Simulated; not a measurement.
**Si₂+ (quartet): correlated methods under varied settings at distance Si1–Si2 = 2.273 Å**

Aim: run Si₂+ (quartet) at one geometry under a spread of methods and options, and see what each costs and gives.

Computed with an electronic-structure code, Gaussian basis. Level: the settings change from run to run.

22 further runs of the same task are left out: 17 that didn't finish, 5 set aside as unsound or not needed.

## 1. The geometry

The geometry derives from a PBE0/def2-TZVP stationary point (not a proven minimum). One bond is set to the value named and the two fragments are kept rigid.

2 atoms, charge 1, spin multiplicity 4.

Atoms are counted from 1 here; the program's logs count them from 0.

Bond lengths: Si1–Si2 2.273 Å.

Coordinates:

| atom | x (Å) | y (Å) | z (Å) |
| --- | --- | --- | --- |
| Si1 | 0.0000 | 0.0000 | 0.0000 |
| Si2 | 0.0000 | 0.0000 | 2.2726 |

## 2. CASCI(3,6)/cc-pVDZ

Input file in.yaml:

```yaml
crystal:
  periodic: [false, false, false]
  atoms:
    - {symbol: Si, position_ang: [0.000000, 0.000000, 0.000000]}
    - {symbol: Si, position_ang: [0.000000, 0.000000, 2.272600]}
basis:
  gaussian: {orbitals: cc-pVDZ}
total_charge: 1
magnetization: {spin_polarized: false, initial_magnetization: 3}
correlation: {active_space: {window: {electrons: 3, orbitals: 6}, fixed_orbitals: true}}
accuracy: high
output: {forces: true}
```

The run is started by

```bash
$ dft run in.yaml --threads 1 --pin off --events-out ev --progress --plain --max-ram 2393MiB
```

Log:

```text
Functional definition: HF
  name "HF"
  cite "Fock, Z. Phys. 61, 126 (1930) doi:10.1007/BF01340294"
  parent pbe
  exchange = exact_x
  correlation = 0
694 factors; integrals over basis functions are off by at most 2.9e-9 eV
mean field evaluation 1: about -15714.0434 eV, gradient 4.4e0 eV
mean field evaluation 2: about -15714.2585 eV, gradient 4.5e0 eV
mean field evaluation 4: about -15714.4392 eV, gradient 3.9e-1 eV
mean field evaluation 8: about -15714.4448 eV, gradient 6.2e-4 eV
mean field evaluation 16: about -15714.4448 eV, gradient 5.4e-9 eV
mean field evaluation 32: about -15713.5288 eV, gradient 4.1e0 eV
mean field -15714.44484962 eV, -577.4951965902 hartree, gradient 4.1e-8 eV, S^2 3.750000; 6 other end points of the search recorded, 0 dependent functions left out
reference -15714.44484962 eV, -577.4951965902 hartree; 15, 12 occupied and 21, 24 virtual orbitals, 694 factors
state -15714.76185020 eV, -577.5068461467 hartree
the calculation of the forces begins
Total energy: -15714.76185020 eV, -577.5068461467 hartree
Atom 0 at     0.000000     0.000000     0.000000 Å, force    -0.000000    -0.000000    -0.640831 eV/Å
Atom 1 at     0.000000     0.000000     2.272600 Å, force     0.000000     0.000000     0.640831 eV/Å
Dipole moment:     0.000000     0.000000     0.000000 e Å
```

It took 0.9 s on 1 thread of Arm Neoverse V2, shared host.

From the report: 4 determinants; active occupations 0.99, 0.98, 0.98, 0.02, 0.02, 0.01.

## 3. CCSD on UHF/6-31++G**

Input file in.yaml:

```yaml
crystal:
  periodic: [false, false, false]
  atoms:
    - {symbol: Si, position_ang: [0.000000, 0.000000, 0.000000]}
    - {symbol: Si, position_ang: [0.000000, 0.000000, 2.272600]}
basis:
  gaussian: {orbitals: "6-31++G**"}
total_charge: 1
magnetization: {spin_polarized: true, initial_magnetization: 3}
correlation: {method: ccsd, electrons: all}
accuracy: high
```

Launched as before.

Log:

```text
Functional definition: HF
  name "HF"
  cite "Fock, Z. Phys. 61, 126 (1930) doi:10.1007/BF01340294"
  parent pbe
  exchange = exact_x
  correlation = 0
729 factors; integrals over basis functions are off by at most 3.7e-9 eV
mean field evaluation 1: about -15712.8705 eV, gradient 5.2e0 eV
mean field evaluation 2: about -15713.0991 eV, gradient 5.0e0 eV
mean field evaluation 4: about -15713.3807 eV, gradient 5.2e-1 eV
mean field evaluation 8: about -15713.3865 eV, gradient 3.2e-3 eV
mean field evaluation 16: about -15713.3865 eV, gradient 3.8e-8 eV
mean field evaluation 32: about -15713.3865 eV, gradient 4.5e-5 eV
mean field evaluation 64: about -15713.2537 eV, gradient 1.1e0 eV
mean field evaluation 96: about -15711.6615 eV, gradient 4.6e-3 eV
mean field evaluation 128: about -15710.0561 eV, gradient 2.9e-4 eV
mean field evaluation 160: about -15710.6432 eV, gradient 1.9e0 eV
mean field evaluation 192: about -15710.0561 eV, gradient 7.0e-3 eV
mean field -15713.38649532 eV, -577.4563027871 hartree, gradient 3.7e-8 eV, S^2 3.761784; 10 other end points of the search recorded, 0 dependent functions left out
determinant -15713.38649532 eV, -577.4563027871 hartree, with singles and doubles -15717.88206773 eV, -577.6215120260 hartree
determinant -15711.66151143 eV, -577.3929107984 hartree, with singles and doubles -15715.54256458 eV, -577.5355368711 hartree
determinant -15710.74062114 eV, -577.3590687045 hartree, with singles and doubles -15715.02150219 eV, -577.5163881814 hartree
determinant -15710.05611249 eV, -577.3339134756 hartree, with singles and doubles -15715.02204943 eV, -577.5164082919 hartree
reference -15713.38649532 eV, -577.4563027871 hartree; 15, 12 occupied and 31, 34 virtual orbitals, 729 factors
second order -3.74646313 eV of doubles, -0.00000000 eV of singles
cycle   1  -4.49526435 eV  change    3.1e-4 eV  update   2.9e-4
cycle   2  -4.49520828 eV  change    5.6e-5 eV  update   1.7e-4
cycle   3  -4.49516806 eV  change    4.0e-5 eV  update   3.9e-5
cycle   4  -4.49519309 eV  change   -2.5e-5 eV  update   1.5e-5
cycle   5  -4.49520560 eV  change   -1.3e-5 eV  update   3.0e-6
cycle   6  -4.49520740 eV  change   -1.8e-6 eV  update   7.4e-7
cycle   7  -4.49520741 eV  change   -9.1e-9 eV  update   2.8e-7
cycle   8  -4.49520721 eV  change    2.1e-7 eV  update   1.0e-7
cycle   9  -4.49520719 eV  change    1.1e-8 eV  update   3.6e-8
cycle  10  -4.49520716 eV  change    3.2e-8 eV  update   2.4e-8
cycle  11  -4.49520687 eV  change    2.9e-7 eV  update   1.1e-7
cycle  12  -4.49520680 eV  change    7.3e-8 eV  update   4.3e-8
cycle  13  -4.49520680 eV  change    2.4e-9 eV  update   1.2e-8
cycle  14  -4.49520680 eV  change   -1.7e-9 eV  update   4.6e-9
cycle  15  -4.49520680 eV  change   5.6e-10 eV  update   1.4e-9
Total energy: -15717.88170212 eV, -577.6214985900 hartree
```

It took 8.5 s on 1 thread of Arm Neoverse V2, shared host.

From the report: ⟨S²⟩ of the determinant 3.762 (pure quartet: 3.75); correlation -4.4952 eV; T1 0.010; largest double amplitude 0.10.

## 4. NEVPT2(5,6)/cc-pVDZ

Input file in.yaml:

```yaml
crystal:
  periodic: [false, false, false]
  atoms:
    - {symbol: Si, position_ang: [0.000000, 0.000000, 0.000000]}
    - {symbol: Si, position_ang: [0.000000, 0.000000, 2.272600]}
basis:
  gaussian: {orbitals: cc-pVDZ, point_charges: [{charge: 0.50, position_ang: [3.250, -0.847, 0.424]}]}
total_charge: 1
magnetization: {spin_polarized: false, initial_magnetization: 3}
correlation: {method: sc_nevpt2, electrons: outside_noble_gas, active_space: {window: {electrons: 5, orbitals: 6}}}
output: {forces: true}
```

Launched as before.

Log:

```text
Functional definition: HF
  name "HF"
  cite "Fock, Z. Phys. 61, 126 (1930) doi:10.1007/BF01340294"
  parent pbe
  exchange = exact_x
  correlation = 0
370 factors; integrals over basis functions are off by at most 9.4e-4 eV
mean field evaluation 1: about -15712.1328 eV, gradient 4.7e0 eV
mean field evaluation 2: about -15712.3519 eV, gradient 4.7e0 eV
mean field evaluation 4: about -15712.5363 eV, gradient 1.0e0 eV
mean field evaluation 8: about -15712.5507 eV, gradient 1.3e-2 eV
mean field evaluation 16: about -15712.3421 eV, gradient 1.5e0 eV
mean field evaluation 32: about -15712.5490 eV, gradient 2.1e-1 eV
mean field -15712.55065842 eV, -577.4255863474 hartree, gradient 1.8e-6 eV, S^2 3.750000; 6 other end points of the search recorded, 0 dependent functions left out
reference -15712.55065842 eV, -577.4255863474 hartree; 15, 12 occupied and 21, 24 virtual orbitals, 370 factors
state -15713.55890528 eV, -577.4626387364 hartree
state -15713.55890528 eV, -577.4626387364 hartree; corrected -15716.04737359 eV, -577.5540882601 hartree
the calculation of the forces begins
Total energy: -15716.04737359 eV, -577.5540882601 hartree
Atom 0 at     0.000000     0.000000     0.000000 Å, force    -0.262413     0.068389    -0.437436 eV/Å
Atom 1 at     0.000000     0.000000     2.272600 Å, force    -0.160510     0.041831     0.494500 eV/Å
Dipole moment:    -0.158776     0.041380     0.044316 e Å
```

Wall time 1.1 s (1 thread of Arm Neoverse V2, shared host).

From the report: 90 determinants; active occupations 1.91, 1.03, 0.98, 0.98, 0.05, 0.05.

## 5. CCSDT(Q)/B/STO-3G

Input file in.yaml:

```yaml
crystal:
  periodic: [false, false, false]
  atoms:
    - {symbol: Si, position_ang: [0.000000, 0.000000, 0.000000]}
    - {symbol: Si, position_ang: [0.000000, 0.000000, 2.272600]}
basis:
  gaussian: {orbitals: STO-3G}
total_charge: 1
magnetization: {spin_polarized: true, initial_magnetization: 3}
hamiltonian: {xc: {name: B3LYP}}
correlation: {method: ccsdt_q_b, electrons: all}
```

Same command.

Log:

```text
Functional definition: B3LYP
  name "B3LYP"
  cite "Stephens, Devlin, Chabalowski & Frisch, J. Phys. Chem. 98, 11623 (1994) doi:10.1021/j100096a001"
  cite "Becke, Phys. Rev. A 38, 3098 (1988) doi:10.1103/PhysRevA.38.3098"
  cite "Lee, Yang & Parr, Phys. Rev. B 37, 785 (1988) doi:10.1103/PhysRevB.37.785"
  cite "Vosko, Wilk & Nusair, Can. J. Phys. 58, 1200 (1980) doi:10.1139/p80-159"
  parameter a0 = 0.2
  parameter ax = 0.72
  parameter ac = 0.81
  exchange = (1 - a0 - ax)*slater_x + ax*b88_x + a0*exact_x
  correlation = (1 - ac)*vwn_rpa_c + ac*lyp_c
287 factors; integrals over basis functions are off by at most 2.6e-8 eV
mean field evaluation 1: about -15562.4139 eV, gradient 1.3e0 eV
mean field evaluation 2: about -15562.4103 eV, gradient 1.3e0 eV
mean field evaluation 4: about -15562.4269 eV, gradient 3.7e-2 eV
mean field evaluation 8: about -15562.4269 eV, gradient 1.2e-3 eV
mean field -15562.42694835 eV, -571.9086417600 hartree, gradient 3.1e-6 eV, S^2 3.751543; 0 other end points of the search recorded, 0 dependent functions left out
reference -15534.95679133 eV, -570.8991321093 hartree; 15, 12 occupied and 3, 6 virtual orbitals, 287 factors
second order -2.16115140 eV of doubles, -0.13746344 eV of singles
cycle   1  -2.41811082 eV  change   -3.7e-1 eV  update   8.5e-2
cycle   2  -2.77917842 eV  change   -3.6e-1 eV  update   4.1e-2
cycle   3  -2.80988441 eV  change   -3.1e-2 eV  update   1.3e-2
cycle   4  -2.83646215 eV  change   -2.7e-2 eV  update   6.3e-3
cycle   5  -2.83754047 eV  change   -1.1e-3 eV  update   1.7e-3
cycle   6  -2.83543585 eV  change    2.1e-3 eV  update   6.1e-4
cycle   7  -2.83444208 eV  change    9.9e-4 eV  update   3.0e-4
cycle   8  -2.83505547 eV  change   -6.1e-4 eV  update   1.6e-4
cycle   9  -2.83467012 eV  change    3.9e-4 eV  update   5.7e-5
cycle  10  -2.83483076 eV  change   -1.6e-4 eV  update   2.5e-5
cycle  11  -2.83481814 eV  change    1.3e-5 eV  update   6.7e-6
cycle  12  -2.83481845 eV  change   -3.1e-7 eV  update   2.6e-6
perturbative correction -0.02142905 eV, -0.0007875029 hartree
WARN: these amplitudes may be one of several solutions (largest doubles amplitude 0.20, level shift 1.77 eV)
Total energy: -15537.81303882 eV, -571.0040972687 hartree
```

It took 11 s on 1 thread of Arm Neoverse V2, shared host; peak memory 0.54 GiB.

From the report: ⟨S²⟩ of the determinant 3.752 (pure quartet: 3.75); correlation -2.8562 eV; T1 0.007; largest double amplitude 0.20. The orbitals are Kohn-Sham ones, so correlation energy and T1 don't compare with those on Hartree-Fock orbitals. The report flags that the cluster equations may have other roots.

## 6. CCSDT(Q)/B/cc-pVDZ

Input file in.yaml:

```yaml
crystal:
  periodic: [false, false, false]
  atoms:
    - {symbol: Si, position_ang: [0.000000, 0.000000, 0.000000]}
    - {symbol: Si, position_ang: [0.000000, 0.000000, 2.272600]}
basis:
  gaussian: {orbitals: cc-pVDZ}
total_charge: 1
magnetization: {spin_polarized: false, initial_magnetization: 3}
hamiltonian: {xc: {name: PBE0}}
correlation: {method: ccsdt_q_b, electrons: valence}
accuracy: high
```

Launched as before.

Log:

```text
Functional definition: PBE0
  name "PBE0"
  cite "Adamo & Barone, J. Chem. Phys. 110, 6158 (1999) doi:10.1063/1.478522"
  cite "Perdew, Burke & Ernzerhof, Phys. Rev. Lett. 77, 3865 (1996) doi:10.1103/PhysRevLett.77.3865"
  parent pbe
  parameter a = 0.25
  parameter kappa = 0.804
  parameter beta = 0.06672455060314922
  exchange = (1 - a)*pbe_x(kappa = kappa, mu = beta*pi^2/3) + a*exact_x
  correlation = pbe_c(beta = beta)
694 factors; integrals over basis functions are off by at most 2.9e-9 eV
mean field evaluation 1: about -15736.3960 eV, gradient 8.9e0 eV
mean field evaluation 2: about -15736.4831 eV, gradient 8.7e0 eV
mean field evaluation 4: about -15736.9735 eV, gradient 3.7e-1 eV
mean field evaluation 8: about -15736.9758 eV, gradient 5.4e-3 eV
mean field evaluation 16: about -15736.9758 eV, gradient 9.6e-7 eV
mean field -15736.97577925 eV, -578.3231929822 hartree, gradient 1.4e-8 eV, S^2 3.750000; 0 other end points of the search recorded, 0 dependent functions left out
mean field evaluation 32: about -15714.3195 eV, gradient 1.2e0 eV
10 core orbitals not correlated: weight in the atoms' cores, before any rotation towards them, 1.000 or more for the frozen orbitals, at most 0.000 for the correlated occupied ones
reference -15714.26703908 eV, -577.4886621735 hartree; 5, 2 occupied and 21, 24 virtual orbitals, 694 factors
second order -3.35321352 eV of doubles, -0.11764295 eV of singles
cycle   1  -3.89711746 eV  change   -4.3e-1 eV  update   9.0e-2
cycle   2  -4.20781184 eV  change   -3.1e-1 eV  update   4.6e-2
cycle   3  -4.38537034 eV  change   -1.8e-1 eV  update   2.2e-2
cycle   4  -4.38197988 eV  change    3.4e-3 eV  update   6.0e-3
cycle   5  -4.38859162 eV  change   -6.6e-3 eV  update   2.5e-3
cycle   6  -4.38772399 eV  change    8.7e-4 eV  update   1.1e-3
cycle   7  -4.38717134 eV  change    5.5e-4 eV  update   3.2e-4
cycle   8  -4.38743517 eV  change   -2.6e-4 eV  update   1.4e-4
cycle   9  -4.38745407 eV  change   -1.9e-5 eV  update   5.1e-5
cycle  10  -4.38736615 eV  change    8.8e-5 eV  update   2.5e-5
cycle  11  -4.38739810 eV  change   -3.2e-5 eV  update   1.1e-5
cycle  12  -4.38739921 eV  change   -1.1e-6 eV  update   4.9e-6
cycle  13  -4.38739968 eV  change   -4.8e-7 eV  update   1.5e-6
cycle  14  -4.38739774 eV  change    1.9e-6 eV  update   7.2e-7
cycle  15  -4.38739747 eV  change    2.6e-7 eV  update   2.3e-7
cycle  16  -4.38739756 eV  change   -8.4e-8 eV  update   9.2e-8
cycle  17  -4.38739769 eV  change   -1.4e-7 eV  update   4.8e-8
cycle  18  -4.38739769 eV  change   -1.1e-9 eV  update   2.7e-8
cycle  19  -4.38739763 eV  change    5.8e-8 eV  update   3.4e-8
cycle  20  -4.38739763 eV  change  -1.9e-10 eV  update   1.3e-8
cycle  21  -4.38739763 eV  change    7.1e-9 eV  update   5.4e-9
cycle  22  -4.38739762 eV  change    3.4e-9 eV  update   1.9e-9
cycle  23  -4.38739762 eV  change   9.6e-10 eV  update  8.4e-10
cycle  24  -4.38739762 eV  change   3.0e-10 eV  update  2.9e-10
perturbative correction -0.01860395 eV, -0.0006836824 hartree
Total energy: -15718.67304065 eV, -577.6505797447 hartree
```

Run time: 6 s. Hardware: 1 thread of Arm Neoverse V2, shared host.

From the report: correlation -4.4060 eV; T1 0.012; largest double amplitude 0.12. The orbitals are Kohn-Sham ones, so correlation energy and T1 don't compare with those on Hartree-Fock orbitals.

## 7. CCSDT on ROHF/cc-pVDZ

Input file in.yaml:

```yaml
crystal:
  periodic: [false, false, false]
  atoms:
    - {symbol: Si, position_ang: [0.000000, 0.000000, 0.000000]}
    - {symbol: Si, position_ang: [0.000000, 0.000000, 2.272600]}
basis:
  gaussian: {orbitals: cc-pVDZ, fitting: {mean_field: def2-universal-jkfit}}
total_charge: 1
magnetization: {spin_polarized: false, initial_magnetization: 3}
correlation: {method: ccsdt, electrons: outside_noble_gas}
output: {forces: true}
```

Same command.

Log:

```text
Functional definition: HF
  name "HF"
  cite "Fock, Z. Phys. 61, 126 (1930) doi:10.1007/BF01340294"
  parent pbe
  exchange = exact_x
  correlation = 0
256 factors; integrals over basis functions are off by at most 1.8e-2 eV
mean field evaluation 1: about -15714.2631 eV, gradient 4.6e0 eV
mean field evaluation 2: about -15714.4182 eV, gradient 1.2e0 eV
mean field evaluation 4: about -15714.4430 eV, gradient 1.3e-1 eV
mean field evaluation 8: about -15714.4182 eV, gradient 1.2e0 eV
mean field evaluation 16: about -15714.2424 eV, gradient 1.4e0 eV
mean field evaluation 32: about -15712.3431 eV, gradient 4.3e-3 eV
mean field evaluation 64: about -15711.5553 eV, gradient 1.9e-4 eV
mean field -15714.44341487 eV, -577.4951438641 hartree, gradient 1.9e-6 eV, S^2 3.750000; 7 other end points of the search recorded, 0 dependent functions left out
mean field evaluation 96: about -15714.3168 eV, gradient 1.2e0 eV
determinant -15714.44341487 eV, -577.4951438641 hartree, with singles and doubles -15718.45156687 eV, -577.6424407332 hartree
determinant -15712.34310136 eV, -577.4179587665 hartree, with singles and doubles -15715.99825553 eV, -577.5522832045 hartree
determinant -15711.55527187 eV, -577.3890065667 hartree, with singles and doubles -15715.57104708 eV, -577.5365835836 hartree
determinant -15710.98036259 eV, -577.3678790401 hartree, with singles and doubles -15715.49802531 eV, -577.5339000829 hartree
10 core orbitals not correlated: weight in the atoms' cores, before any rotation towards them, 1.000 or more for the frozen orbitals, at most 0.000 for the correlated occupied ones
reference -15714.44341487 eV, -577.4951438641 hartree; 5, 2 occupied and 21, 24 virtual orbitals, 256 factors
second order -3.19162412 eV of doubles, -0.02879796 eV of singles
cycle   1  -3.75758495 eV  change   -5.4e-1 eV  update   9.3e-2
cycle   2  -4.13655814 eV  change   -3.8e-1 eV  update   4.6e-2
cycle   3  -4.26850810 eV  change   -1.3e-1 eV  update   2.1e-2
cycle   4  -4.26876623 eV  change   -2.6e-4 eV  update   7.2e-3
cycle   5  -4.27588539 eV  change   -7.1e-3 eV  update   2.7e-3
cycle   6  -4.27411411 eV  change    1.8e-3 eV  update   1.2e-3
cycle   7  -4.27355005 eV  change    5.6e-4 eV  update   3.7e-4
cycle   8  -4.27392417 eV  change   -3.7e-4 eV  update   1.7e-4
cycle   9  -4.27392257 eV  change    1.6e-6 eV  update   7.9e-5
cycle  10  -4.27380771 eV  change    1.1e-4 eV  update   3.5e-5
cycle  11  -4.27384058 eV  change   -3.3e-5 eV  update   1.4e-5
cycle  12  -4.27385110 eV  change   -1.1e-5 eV  update   6.7e-6
cycle  13  -4.27385510 eV  change   -4.0e-6 eV  update   2.1e-6
cycle  14  -4.27385252 eV  change    2.6e-6 eV  update   9.9e-7
cycle  15  -4.27385159 eV  change    9.4e-7 eV  update   3.3e-7
cycle  16  -4.27385154 eV  change    4.7e-8 eV  update   1.3e-7
the calculation of the forces begins
Total energy: -15718.71726641 eV, -577.6522050113 hartree
Atom 0 at     0.000000     0.000000     0.000000 Å, force     0.000000     0.000000    -0.520316 eV/Å
Atom 1 at     0.000000     0.000000     2.272600 Å, force    -0.000000    -0.000000     0.520316 eV/Å
Dipole moment:     0.000000     0.000000    -0.000000 e Å
```

It took 6.5 s on 1 thread of Arm Neoverse V2, shared host.

From the report: correlation -4.2739 eV; T1 0.023; largest double amplitude 0.12.

## 8. CASSCF(7,6)/cc-pVDZ

Input file in.yaml:

```yaml
crystal:
  periodic: [false, false, false]
  atoms:
    - {symbol: Si, position_ang: [0.000000, 0.000000, 0.000000]}
    - {symbol: Si, position_ang: [0.000000, 0.000000, 2.272600]}
basis:
  gaussian: {orbitals: cc-pVDZ}
total_charge: 1
magnetization: {spin_polarized: false, initial_magnetization: 3}
correlation: {active_space: {window: {electrons: 7, orbitals: 6}}}
scf: {lower_state_search: light}
```

The command is unchanged.

Log:

```text
Functional definition: HF
  name "HF"
  cite "Fock, Z. Phys. 61, 126 (1930) doi:10.1007/BF01340294"
  parent pbe
  exchange = exact_x
  correlation = 0
370 factors; integrals over basis functions are off by at most 9.4e-4 eV
mean field evaluation 1: about -15714.0490 eV, gradient 4.4e0 eV
mean field evaluation 2: about -15714.2587 eV, gradient 4.5e0 eV
mean field evaluation 4: about -15714.4391 eV, gradient 3.9e-1 eV
mean field evaluation 8: about -15714.4448 eV, gradient 6.1e-4 eV
mean field evaluation 16: about -15713.5295 eV, gradient 4.0e0 eV
mean field evaluation 32: about -15714.4428 eV, gradient 1.4e-1 eV
mean field -15714.44479040 eV, -577.4951944141 hartree, gradient 2.7e-6 eV, S^2 3.750000; 6 other end points of the search recorded, 0 dependent functions left out
reference -15714.44479040 eV, -577.4951944141 hartree; 15, 12 occupied and 21, 24 virtual orbitals, 370 factors
state -15715.09966817 eV, -577.5192607279 hartree
Total energy: -15715.09966817 eV, -577.5192607279 hartree
```

Wall time 0.63 s (1 thread of Arm Neoverse V2, shared host).

From the report: 90 determinants; active occupations 1.99, 1.93, 1.03, 1.00, 0.97, 0.07.

(Continued in part 2 of 2.)
